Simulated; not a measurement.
# CHAlS (singlet): correlated methods under varied settings at distance Al2–S3 = 1.833 Å, part 2 of 2

Gaussian basis; the settings change from run to run. Earlier steps stand in the parts before.

**9. CCSDT(Q)/B on UHF/6-31G**

The input, in.yaml:

```yaml
crystal:
  periodic: [false, false, false]
  atoms:
    - {symbol: C, position_ang: [0.000001, -0.352063, 1.267358]}
    - {symbol: Al, position_ang: [0.000045, -0.062346, -0.659546]}
    - {symbol: S, position_ang: [0.000010, -0.149500, -2.490473]}
    - {symbol: H, position_ang: [-0.000056, 0.563909, 1.882661]}
basis:
  gaussian: {orbitals: 6-31G}
magnetization: {spin_polarized: true, initial_magnetization: 0}
correlation: {method: ccsdt_q_b, electrons: valence}
```

On the command line:

```bash
dft run in.yaml --threads 1 --pin off --events-out ev --progress --plain --max-ram 2393MiB
```

The program printed:

```text
Functional definition: HF
  name "HF"
  cite "Fock, Z. Phys. 61, 126 (1930) doi:10.1007/BF01340294"
  parent pbe
  exchange = exact_x
  correlation = 0
766 factors; integrals over basis functions are off by at most 1.0e-7 eV
mean field evaluation 1: about -18437.4494 eV, gradient 1.6e1 eV
mean field evaluation 2: about -18437.4539 eV, gradient 1.6e1 eV
mean field evaluation 4: about -18439.7158 eV, gradient 1.4e0 eV
mean field evaluation 8: about -18439.7604 eV, gradient 5.6e-4 eV
mean field evaluation 16: about -18440.6649 eV, gradient 1.3e-1 eV
mean field evaluation 32: about -18439.7604 eV, gradient 1.6e-4 eV
mean field evaluation 64: about -18438.6089 eV, gradient 9.2e-1 eV
mean field evaluation 96: about -18438.8057 eV, gradient 1.8e-1 eV
mean field evaluation 128: about -18438.5971 eV, gradient 2.2e-2 eV
mean field evaluation 160: about -18440.6649 eV, gradient 3.7e-3 eV
mean field evaluation 192: about -18438.5971 eV, gradient 6.0e-4 eV
mean field -18440.66492526 eV, -677.6819364718 hartree, gradient 1.9e-6 eV, S^2 0.921829; 9 other end points of the search recorded, 0 dependent functions left out
determinant -18440.66492526 eV, -677.6819364718 hartree, with singles and doubles -18445.10713058 eV, -677.8451845061 hartree
determinant -18440.46724216 eV, -677.6746717517 hartree, with singles and doubles -18445.04204991 eV, -677.8427928356 hartree
determinant -18438.85160452 eV, -677.6152981634 hartree, with singles and doubles -18442.73381393 eV, -677.7579667281 hartree
determinant -18438.59711516 eV, -677.6059458522 hartree, with singles and doubles -18444.09966413 eV, -677.8081607969 hartree
determinant -18438.59708081 eV, -677.6059445899 hartree, with singles and doubles -18444.09962175 eV, -677.8081592395 hartree
determinant -18440.66492526 eV, -677.6819364718 hartree, with singles and doubles -18445.31859416 eV, -677.8529556492 hartree
determinant -18440.46724216 eV, -677.6746717517 hartree, with singles and doubles -18445.27510606 eV, -677.8513574910 hartree
determinant -18439.76043527 eV, -677.6486970778 hartree, with singles and doubles -18444.50842759 eV, -677.8231825771 hartree
11 core orbitals not correlated: weight in the atoms' cores, before any rotation towards them, 1.000 or more for the frozen orbitals, at most 0.000 for the correlated occupied ones
reference -18440.66492526 eV, -677.6819364718 hartree; 7, 7 occupied and 19, 19 virtual orbitals, 766 factors
second order -3.66712963 eV of doubles, -0.00000000 eV of singles
cycle   1  -4.01843783 eV  change   -3.5e-1 eV  update   1.2e-1
cycle   2  -4.29252588 eV  change   -2.7e-1 eV  update   6.3e-2
cycle   3  -4.54674483 eV  change   -2.5e-1 eV  update   4.0e-2
cycle   4  -4.58647990 eV  change   -4.0e-2 eV  update   2.7e-2
cycle   5  -4.62039443 eV  change   -3.4e-2 eV  update   2.5e-2
cycle   6  -4.64624002 eV  change   -2.6e-2 eV  update   2.3e-2
cycle   7  -4.69057637 eV  change   -4.4e-2 eV  update   2.2e-2
cycle   8  -4.73690275 eV  change   -4.6e-2 eV  update   2.2e-2
cycle   9  -4.81327911 eV  change   -7.6e-2 eV  update   2.1e-2
cycle  10  -4.98127834 eV  change   -1.7e-1 eV  update   1.9e-2
cycle  11  -5.04715138 eV  change   -6.6e-2 eV  update   1.4e-2
cycle  12  -5.06198423 eV  change   -1.5e-2 eV  update   1.1e-2
cycle  13  -5.13999391 eV  change   -7.8e-2 eV  update   8.0e-3
cycle  14  -5.12892136 eV  change    1.1e-2 eV  update   5.7e-3
cycle  15  -5.14536113 eV  change   -1.6e-2 eV  update   3.1e-3
cycle  16  -5.14729553 eV  change   -1.9e-3 eV  update   2.2e-3
cycle  17  -5.14979974 eV  change   -2.5e-3 eV  update   1.1e-3
cycle  18  -5.14793720 eV  change    1.9e-3 eV  update   8.5e-4
cycle  19  -5.14958290 eV  change   -1.6e-3 eV  update   5.1e-4
cycle  20  -5.14993858 eV  change   -3.6e-4 eV  update   3.3e-4
cycle  21  -5.14979466 eV  change    1.4e-4 eV  update   2.3e-4
cycle  22  -5.14980895 eV  change   -1.4e-5 eV  update   1.5e-4
cycle  23  -5.14960093 eV  change    2.1e-4 eV  update   1.0e-4
cycle  24  -5.14942478 eV  change    1.8e-4 eV  update   5.9e-5
cycle  25  -5.14941495 eV  change    9.8e-6 eV  update   3.8e-5
cycle  26  -5.14939329 eV  change    2.2e-5 eV  update   2.7e-5
cycle  27  -5.14937178 eV  change    2.2e-5 eV  update   1.5e-5
cycle  28  -5.14936889 eV  change    2.9e-6 eV  update   9.7e-6
cycle  29  -5.14937389 eV  change   -5.0e-6 eV  update   6.8e-6
cycle  30  -5.14937500 eV  change   -1.1e-6 eV  update   4.2e-6
cycle  31  -5.14937711 eV  change   -2.1e-6 eV  update   2.6e-6
cycle  32  -5.14937852 eV  change   -1.4e-6 eV  update   1.8e-6
cycle  33  -5.14937896 eV  change   -4.4e-7 eV  update   1.2e-6
cycle  34  -5.14937864 eV  change    3.1e-7 eV  update   8.5e-7
cycle  35  -5.14937839 eV  change    2.5e-7 eV  update   5.4e-7
cycle  36  -5.14937823 eV  change    1.6e-7 eV  update   4.1e-7
cycle  37  -5.14937778 eV  change    4.4e-7 eV  update   3.0e-7
cycle  38  -5.14937755 eV  change    2.4e-7 eV  update   2.2e-7
cycle  39  -5.14937739 eV  change    1.6e-7 eV  update   1.9e-7
cycle  40  -5.14937725 eV  change    1.3e-7 eV  update   1.5e-7
perturbative correction -0.03324282 eV, -0.0012216512 hartree
WARN: the results are in doubt because among natural orbitals full CI differs from the method by +1.186 eV
Total energy: -18445.84754534 eV, -677.8723942468 hartree
In doubt: among natural orbitals full CI differs from the method by +1.186 eV
```

Run time: 31 s. Hardware: 1 thread of Arm Neoverse V1, shared host; peak memory 0.3 GiB.

From the report: ⟨S²⟩ of the determinant 0.922 (pure singlet: 0.00); correlation -5.1826 eV; T1 0.084; largest double amplitude 0.29. The determinant is far from a pure spin state, so its energy mixes those of several spin states (harmless only where they are near-degenerate, as at dissociation). Mind the lines of doubt at the end of the log.

**10. BCCD on UHF/cc-pVDZ**

Edit in.yaml of step 9 so:

```diff
@@ -8,4 +8,6 @@
 basis:
-  gaussian: {orbitals: 6-31G}
+  gaussian: {orbitals: cc-pVDZ}
 magnetization: {spin_polarized: true, initial_magnetization: 0}
-correlation: {method: ccsdt_q_b, electrons: valence}
+hamiltonian: {pseudopotentials: {relativity: none}}
+correlation: {method: bccd, electrons: valence}
+scf: {lower_state_search: light}
```

Launched as before.

The program printed:

```text
Functional definition: HF
  name "HF"
  cite "Fock, Z. Phys. 61, 126 (1930) doi:10.1007/BF01340294"
  parent pbe
  exchange = exact_x
  correlation = 0
551 factors; integrals over basis functions are off by at most 7.0e-4 eV
mean field evaluation 1: about -18440.7591 eV, gradient 1.5e1 eV
mean field evaluation 2: about -18440.7947 eV, gradient 1.5e1 eV
mean field evaluation 4: about -18442.7987 eV, gradient 1.6e0 eV
mean field evaluation 8: about -18442.8501 eV, gradient 1.1e-1 eV
mean field evaluation 16: about -18443.0556 eV, gradient 1.3e0 eV
mean field evaluation 32: about -18442.8504 eV, gradient 1.2e-2 eV
mean field evaluation 64: about -18443.7164 eV, gradient 9.2e-1 eV
mean field evaluation 96: about -18437.7186 eV, gradient 1.3e1 eV
mean field evaluation 128: about -18441.7460 eV, gradient 1.4e0 eV
mean field evaluation 160: about -18441.7394 eV, gradient 8.8e-2 eV
mean field evaluation 192: about -18441.5201 eV, gradient 1.4e0 eV
mean field evaluation 224: about -18441.5431 eV, gradient 5.5e-2 eV
mean field evaluation 256: about -18442.1348 eV, gradient 1.7e0 eV
mean field evaluation 288: about -18433.6183 eV, gradient 1.9e1 eV
mean field evaluation 320: about -18441.5425 eV, gradient 5.2e-2 eV
mean field -18443.72998833 eV, -677.7945754619 hartree, gradient 4.6e-6 eV, S^2 0.926435; 9 other end points of the search recorded, 0 dependent functions left out
determinant -18443.72998833 eV, -677.7945754619 hartree, with singles and doubles -18451.80282394 eV, -678.0912466985 hartree
determinant -18443.53920099 eV, -677.7875641565 hartree, with singles and doubles -18451.66222911 eV, -678.0860799340 hartree
determinant -18441.76282998 eV, -677.7222837259 hartree, with singles and doubles -18449.64577023 eV, -678.0119764367 hartree
determinant -18441.54319553 eV, -677.7142123090 hartree, with singles and doubles -18450.46401739 eV, -678.0420464653 hartree
determinant -18441.54317404 eV, -677.7142115189 hartree, with singles and doubles -18450.46411360 eV, -678.0420500010 hartree
determinant -18443.72998833 eV, -677.7945754619 hartree, with singles and doubles -18451.85117051 eV, -678.0930234022 hartree
determinant -18443.53920099 eV, -677.7875641565 hartree, with singles and doubles -18451.75102031 eV, -678.0893429505 hartree
11 core orbitals not correlated: weight in the atoms' cores, before any rotation towards them, 1.000 or more for the frozen orbitals, at most 0.000 for the correlated occupied ones
reference -18443.72998833 eV, -677.7945754619 hartree; 7, 7 occupied and 37, 37 virtual orbitals, 551 factors
second order -7.05384185 eV of doubles, -0.00000000 eV of singles
cycle   1  -8.09826847 eV  change    2.3e-2 eV  update   1.6e-2
cycle   2  -8.10083965 eV  change   -2.6e-3 eV  update   4.2e-3
cycle   3  -8.10237720 eV  change   -1.5e-3 eV  update   2.7e-3
cycle   4  -8.10215927 eV  change    2.2e-4 eV  update   1.5e-3
cycle   5  -8.10400878 eV  change   -1.8e-3 eV  update   1.0e-3
cycle   6  -8.10438671 eV  change   -3.8e-4 eV  update   5.9e-4
cycle   7  -8.10435921 eV  change    2.8e-5 eV  update   3.6e-4
cycle   8  -8.10418668 eV  change    1.7e-4 eV  update   2.8e-4
cycle   9  -8.10379590 eV  change    3.9e-4 eV  update   2.2e-4
cycle  10  -8.10338796 eV  change    4.1e-4 eV  update   1.6e-4
cycle  11  -8.10312704 eV  change    2.6e-4 eV  update   1.1e-4
cycle  12  -8.10293874 eV  change    1.9e-4 eV  update   6.0e-5
cycle  13  -8.10289634 eV  change    4.2e-5 eV  update   3.1e-5
cycle  14  -8.10286662 eV  change    3.0e-5 eV  update   1.6e-5
cycle  15  -8.10285885 eV  change    7.8e-6 eV  update   8.9e-6
WARN: the results are in doubt because among natural orbitals the method converges to other amplitudes
Total energy: -18451.83284718 eV, -678.0923500324 hartree
In doubt: among natural orbitals the method converges to other amplitudes
```

Wall time 15 s (1 thread of Arm Neoverse V1, shared host).

From the report: ⟨S²⟩ of the determinant 0.926 (pure singlet: 0.00); correlation -8.1029 eV; largest double amplitude 0.08. The determinant is far from a pure spin state, so its energy mixes those of several spin states (harmless only where they are near-degenerate, as at dissociation). Mind the lines of doubt at the end of the log.

**11. The runs in one table**

 † marks a result that the program doubts.

```csv
level,correlated,functions,energy (eV),time
CCSD/6-31G (on r2SCAN orbitals) †,valence,37,-18445.1962,15 s
BCCD on RHF/cc-pVDZ,valence,55,-18451.3704,1.7 s
HF/cc-pVDZ,,55,-18442.8504,0.45 s
CCSD on RHF/aug-cc-pVDZ,outside noble gas,86,-18451.9702,9 s
CCSD on RHF/def2-SVP,outside noble gas,55,-18444.7555,1.2 s
CISD/cc-pVDZ,outside noble gas,55,-18450.4239,2.2 s
BCCD(T) on RHF/STO-3G,all,24,-18234.8439,1.5 s
CCSDT(Q)/B on UHF/6-31G †,valence,37,-18445.8475,31 s
BCCD on UHF/cc-pVDZ †,valence,55,-18451.8328,15 s
```

**12. Results**

What follows sums up all 2 parts.

| quantity | value |
| --- | --- |
| runs | 9 |
| quickest | HF/cc-pVDZ, 0.45 s |
| slowest | CCSDT(Q)/B on UHF/6-31G †, 31 s |

**Reading.** Total energies in different bases, with other cores or another treatment of relativity can't be set against each other. CCSDT(Q)/B on UHF/6-31G † took 68 times as long as HF/cc-pVDZ; the jobs differ in more than the method.
